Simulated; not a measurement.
# AlH5SSi: a spread of methods and bases, part 2 of 2

Gaussian basis; the settings change from run to run. The steps go on from the part before.

### Step 7. PBEsol/def2-TZVPP

This run has relativity set to none.

Contents of in.yaml:

```yaml
crystal:
  periodic: [false, false, false]
  atoms:
    - {symbol: Al, position_ang: [-0.555523, 1.279904, -1.211223]}
    - {symbol: S, position_ang: [0.804843, -0.422885, -1.185303]}
    - {symbol: Si, position_ang: [0.508066, -1.035553, 0.844835]}
    - {symbol: H, position_ang: [-1.349116, 1.626687, 0.112848]}
    - {symbol: H, position_ang: [-0.678892, 2.083866, -2.563598]}
    - {symbol: H, position_ang: [1.374974, -2.219474, 1.061493]}
    - {symbol: H, position_ang: [-0.907390, -1.408684, 1.092095]}
    - {symbol: H, position_ang: [0.895136, 0.039140, 1.792952]}
basis:
  gaussian: {orbitals: def2-TZVPP}
hamiltonian: {xc: {name: PBEsol}, pseudopotentials: {relativity: none}}
output: {forces: true}
```

The run is started by

```sh
> dft run in.yaml --threads 2 --pin off --events-out ev --progress --plain --max-ram 4352MiB
```

Log:

```text
Functional definition: PBEsol
  name "PBEsol"
  cite "Perdew et al., Phys. Rev. Lett. 100, 136406 (2008) doi:10.1103/PhysRevLett.100.136406"
  cite "Perdew, Burke & Ernzerhof, Phys. Rev. Lett. 77, 3865 (1996) doi:10.1103/PhysRevLett.77.3865"
  parent pbesol
  exchange = pbesol_x
  correlation = pbesol_c
1136 factors; their error is unknown
mean field evaluation 1: about -25332.8415 eV, gradient 2.4e1 eV
mean field evaluation 2: about -25332.9645 eV, gradient 2.6e1 eV
mean field evaluation 4: about -25334.8374 eV, gradient 2.4e0 eV
mean field evaluation 8: about -25334.8550 eV, gradient 6.1e-2 eV
mean field evaluation 16: about -25334.8324 eV, gradient 1.4e-5 eV
mean field -25334.83238631 eV, -931.0379176309 hartree, gradient 1.4e-5 eV, S^2 0.000000; 0 other end points of the search recorded, 0 dependent functions left out
the calculation of the forces begins
reference -25334.83243232 eV, -931.0379193217 hartree; 24, 24 occupied and 172, 172 virtual orbitals, 1136 factors
Total energy: -25334.83243232 eV, -931.0379193217 hartree
Atom 0 at    -0.555523     1.279904    -1.211223 Å, force     0.034436    -0.060752     0.031353 eV/Å
Atom 1 at     0.804843    -0.422885    -1.185303 Å, force     0.081600    -0.042611    -0.119642 eV/Å
Atom 2 at     0.508066    -1.035553     0.844835 Å, force    -0.027789     0.092883    -0.123624 eV/Å
Atom 3 at    -1.349116     1.626687     0.112848 Å, force    -0.077120     0.026756     0.145041 eV/Å
Atom 4 at    -0.678892     2.083866    -2.563598 Å, force     0.000279     0.070477    -0.144310 eV/Å
Atom 5 at     1.374974    -2.219474     1.061493 Å, force     0.128040    -0.173342     0.028160 eV/Å
Atom 6 at    -0.907390    -1.408684     1.092095 Å, force    -0.198116    -0.060361     0.041554 eV/Å
Atom 7 at     0.895136     0.039140     1.792952 Å, force     0.058670     0.146949     0.141466 eV/Å
Dipole moment:    -0.095857     0.067167     0.108707 e Å
```

Wall time 2.1 s (2 threads of Intel Xeon at 2.80GHz, shared host).

Largest force 0.217 eV/Å, dipole 0.77 D.

### Step 8. B3LYP/ANO-RCC-VTZP

Set apart from the defaults: a grid of angular degree 23, D3(BJ) with three-body dispersion.

Changes to in.yaml since step 7:

```diff
@@ -12,4 +12,4 @@
 basis:
-  gaussian: {orbitals: def2-TZVPP}
-hamiltonian: {xc: {name: PBEsol}, pseudopotentials: {relativity: none}}
+  gaussian: {orbitals: ANO-RCC-VTZP, final_grid: {core_spheres: 8, valence_spheres: 7, degree: 23}}
+hamiltonian: {xc: {name: B3LYP}, dispersion: d3bjatm}
 output: {forces: true}
```

Same command.

Log:

```text
Functional definition: B3LYP
  name "B3LYP"
  cite "Stephens, Devlin, Chabalowski & Frisch, J. Phys. Chem. 98, 11623 (1994) doi:10.1021/j100096a001"
  cite "Becke, Phys. Rev. A 38, 3098 (1988) doi:10.1103/PhysRevA.38.3098"
  cite "Lee, Yang & Parr, Phys. Rev. B 37, 785 (1988) doi:10.1103/PhysRevB.37.785"
  cite "Vosko, Wilk & Nusair, Can. J. Phys. 58, 1200 (1980) doi:10.1139/p80-159"
  parameter a0 = 0.2
  parameter ax = 0.72
  parameter ac = 0.81
  exchange = (1 - a0 - ax)*slater_x + ax*b88_x + a0*exact_x
  correlation = (1 - ac)*vwn_rpa_c + ac*lyp_c
1381 factors; their error is unknown
mean field evaluation 1: about -25452.5262 eV, gradient 2.0e1 eV
mean field evaluation 2: about -25452.9261 eV, gradient 1.8e1 eV
mean field evaluation 4: about -25453.8626 eV, gradient 9.7e-1 eV
mean field evaluation 8: about -25453.9839 eV, gradient 1.4e-1 eV
mean field evaluation 16: about -25453.9839 eV, gradient 2.1e-5 eV
mean field -25453.98388643 eV, -935.4166544965 hartree, gradient 2.1e-5 eV, S^2 0.000000; 0 other end points of the search recorded, 0 dependent functions left out
the calculation of the forces begins
reference -25453.98421135 eV, -935.4166664370 hartree; 24, 24 occupied and 148, 148 virtual orbitals, 1381 factors
Total energy: -25454.33633042 eV, -935.4296065743 hartree
Relativity: scalar
Atom 0 at    -0.555523     1.279904    -1.211223 Å, force    -0.126955     0.179351    -0.051868 eV/Å
Atom 1 at     0.804843    -0.422885    -1.185303 Å, force     0.059146     0.009633    -0.169737 eV/Å
Atom 2 at     0.508066    -1.035553     0.844835 Å, force    -0.003189    -0.148025     0.311254 eV/Å
Atom 3 at    -1.349116     1.626687     0.112848 Å, force     0.056852    -0.021372    -0.099815 eV/Å
Atom 4 at    -0.678892     2.083866    -2.563598 Å, force     0.004519    -0.050605     0.096561 eV/Å
Atom 5 at     1.374974    -2.219474     1.061493 Å, force    -0.053202     0.069393    -0.007286 eV/Å
Atom 6 at    -0.907390    -1.408684     1.092095 Å, force     0.090805     0.027958    -0.016487 eV/Å
Atom 7 at     0.895136     0.039140     1.792952 Å, force    -0.027976    -0.066333    -0.062622 eV/Å
Dipole moment:    -0.109463     0.083407     0.110206 e Å
```

It took 6 s on 2 threads of Intel Xeon at 2.80GHz, shared host; peak memory 0.52 GiB.

Largest force 0.345 eV/Å, dipole 0.85 D.

### Step 9. SPW92/def2-SVPD

Options: unrestricted orbitals.

Changes to in.yaml since step 8:

```diff
@@ -12,4 +12,4 @@
 basis:
-  gaussian: {orbitals: ANO-RCC-VTZP, final_grid: {core_spheres: 8, valence_spheres: 7, degree: 23}}
-hamiltonian: {xc: {name: B3LYP}, dispersion: d3bjatm}
-output: {forces: true}
+  gaussian: {orbitals: def2-SVPD}
+magnetization: {spin_polarized: true, initial_magnetization: 0}
+hamiltonian: {xc: {name: SPW92}}
```

The command is unchanged.

Log:

```text
Functional definition: SPW92
  name "SPW92"
  cite "Dirac, Proc. Camb. Phil. Soc. 26, 376 (1930) doi:10.1017/S0305004100016108"
  cite "Slater, Phys. Rev. 81, 385 (1951) doi:10.1103/PhysRev.81.385"
  cite "Perdew & Wang, Phys. Rev. B 45, 13244 (1992) doi:10.1103/PhysRevB.45.13244"
  exchange = slater_x
  correlation = pw_c
1047 factors; their error is unknown
mean field evaluation 1: about -25283.7925 eV, gradient 1.6e1 eV
mean field evaluation 2: about -25282.9262 eV, gradient 2.1e1 eV
mean field evaluation 4: about -25285.6781 eV, gradient 1.1e0 eV
mean field evaluation 8: about -25285.6900 eV, gradient 2.8e-2 eV
mean field evaluation 16: about -25285.6546 eV, gradient 1.2e-5 eV
mean field -25285.65457670 eV, -929.2306664613 hartree, gradient 1.2e-5 eV, S^2 0.000000; 0 other end points of the search recorded, 0 dependent functions left out
reference -25285.65462819 eV, -929.2306683536 hartree; 24, 24 occupied and 91, 91 virtual orbitals, 1047 factors
Total energy: -25285.65462819 eV, -929.2306683536 hartree
```

Run time: 1.1 s. Hardware: 2 threads of Intel Xeon at 2.80GHz, shared host.

⟨S²⟩ 0.000.

### Step 10. B2PLYP/aug-pcseg-2

Set apart from the defaults: atoms shaken by 0.03 Å, density fitting with cc-pVTZ-jkfit.

Contents of in.yaml:

```yaml
crystal:
  periodic: [false, false, false]
  atoms:
    - {symbol: Al, position_ang: [-0.555900, 1.323516, -1.289781]}
    - {symbol: S, position_ang: [0.818749, -0.402360, -1.178886]}
    - {symbol: Si, position_ang: [0.549981, -1.041538, 0.918308]}
    - {symbol: H, position_ang: [-1.409510, 1.581908, 0.140992]}
    - {symbol: H, position_ang: [-0.742771, 2.108188, -2.606861]}
    - {symbol: H, position_ang: [1.343773, -2.176776, 1.086010]}
    - {symbol: H, position_ang: [-0.892146, -1.444178, 1.047093]}
    - {symbol: H, position_ang: [0.873292, 0.028970, 1.784903]}
basis:
  gaussian: {orbitals: aug-pcseg-2, fitting: {mean_field: cc-pVTZ-jkfit}}
hamiltonian: {xc: {name: B2PLYP}}
output: {forces: true}
```

Same command.

Log:

```text
Functional definition: B2PLYP
  name "B2PLYP"
  cite "Grimme, J. Chem. Phys. 124, 034108 (2006) doi:10.1063/1.2148954"
  cite "Becke, Phys. Rev. A 38, 3098 (1988) doi:10.1103/PhysRevA.38.3098"
  cite "Lee, Yang & Parr, Phys. Rev. B 37, 785 (1988) doi:10.1103/PhysRevB.37.785"
  parameter a = 0.53
  parameter c = 0.27
  exchange = (1 - a)*b88_x + a*exact_x
  correlation = (1 - c)*lyp_c + c*(mp2_os + mp2_ss)
513 factors; integrals over basis functions are off by at most 9.1e-1 eV
mean field evaluation 1: about -25379.1979 eV, gradient 1.7e1 eV
mean field evaluation 2: about -25379.1989 eV, gradient 1.7e1 eV
mean field evaluation 4: about -25380.0683 eV, gradient 2.0e0 eV
mean field evaluation 8: about -25380.0805 eV, gradient 2.5e-2 eV
mean field evaluation 16: about -25380.0805 eV, gradient 1.2e-5 eV
mean field -25380.08053637 eV, -932.7007564753 hartree, gradient 2.1e-6 eV, S^2 0.000000; 0 other end points of the search recorded, 0 dependent functions left out
15 core orbitals not correlated: weight in the atoms' cores, before any rotation towards them, 1.000 or more for the frozen orbitals, at most 0.000 for the correlated occupied ones
reference -25380.08074039 eV, -932.7007639727 hartree; 9, 9 occupied and 241, 241 virtual orbitals, 513 factors
second order -12.82562485 eV of doubles, -0.00000000 eV of singles
the calculation of the forces begins
Total energy: -25383.54365910 eV, -932.8280238880 hartree
Atom 0 at    -0.555900     1.323516    -1.289781 Å, force    -0.438988    -0.505383     1.558302 eV/Å
Atom 1 at     0.818749    -0.402360    -1.178886 Å, force    -0.093426     0.139121     0.437191 eV/Å
Atom 2 at     0.549981    -1.041538     0.918308 Å, force    -1.980027     0.538021    -1.952244 eV/Å
Atom 3 at    -1.409510     1.581908     0.140992 Å, force     0.597179    -0.033362    -1.103433 eV/Å
Atom 4 at    -0.742771     2.108188    -2.606861 Å, force     0.023575     0.166732    -0.259634 eV/Å
Atom 5 at     1.343773    -2.176776     1.086010 Å, force     1.105197    -1.291970     0.284691 eV/Å
Atom 6 at    -0.892146    -1.444178     1.047093 Å, force     0.468254     0.169456     0.177455 eV/Å
Atom 7 at     0.873292     0.028970     1.784903 Å, force     0.318235     0.817386     0.857671 eV/Å
Dipole moment:    -0.045379     0.091532     0.161680 e Å
```

It took 13 s on 2 threads of Intel Xeon at 2.80GHz, shared host; peak memory 0.66 GiB.

Largest force 2.832 eV/Å, dipole 0.92 D.

### Step 11. All runs side by side

| level | charge | multiplicity | geometry | functions | energy (eV) | time |
| --- | --- | --- | --- | --- | --- | --- |
| RPBE/def2-TZVPD | 0 | 1 | scaled | 177 | -25391.108 | 12 s |
| RPBE/def2-TZVP | 1 | 2 | shaken | 141 | -25432.247 | 11 s |
| CCSD(T)/pcseg-2 | 0 | 1 | shaken | 172 | -25354.139 | 13 s |
| wPBEh/STO-3G | 1 | 2 | shaken | 32 | -25080.546 | 1.7 s |
| wB97X-V/STO-3G | 0 | 1 | relaxed | 32 | -25097.785 | 1 s |
| PBEsol/def2-TZVPP | 0 | 1 | relaxed | 196 | -25334.832 | 2.1 s |
| B3LYP/ANO-RCC-VTZP | 0 | 1 | relaxed | 172 | -25454.336 | 6 s |
| SPW92/def2-SVPD | 0 | 1 | relaxed | 115 | -25285.655 | 1.1 s |
| B2PLYP/aug-pcseg-2 | 0 | 1 | shaken | 265 | -25383.544 | 13 s |

### Step 12. Results

The summary covers parts 1 to 2.

| quantity | value |
| --- | --- |
| runs | 9 |
| quickest | wB97X-V/STO-3G, 1 s |
| slowest | CCSD(T)/pcseg-2, 13 s |
| spread of total energies, same state and geometry | 356.6 eV |
| dipole, same state and geometry | 0.77 to 0.85 D |

CCSD(T)/pcseg-2 took 13 times as long as wB97X-V/STO-3G. The jobs differ in tasks and options as well as level. The totals spread over 357 eV; they can't be compared across methods or bases. Some of these runs are scalar-relativistic and others not, which shifts the totals of all-electron atoms past neon by eV; core potentials, where a basis has them, take the core out of the total altogether. At the PBE0-D4/def2-TZVP geometry and in the same state, runs without warnings or point charges leave forces up to 0.34 eV/Å (B3LYP/ANO-RCC-VTZP), against 5.1 eV/Å where the atoms were moved.
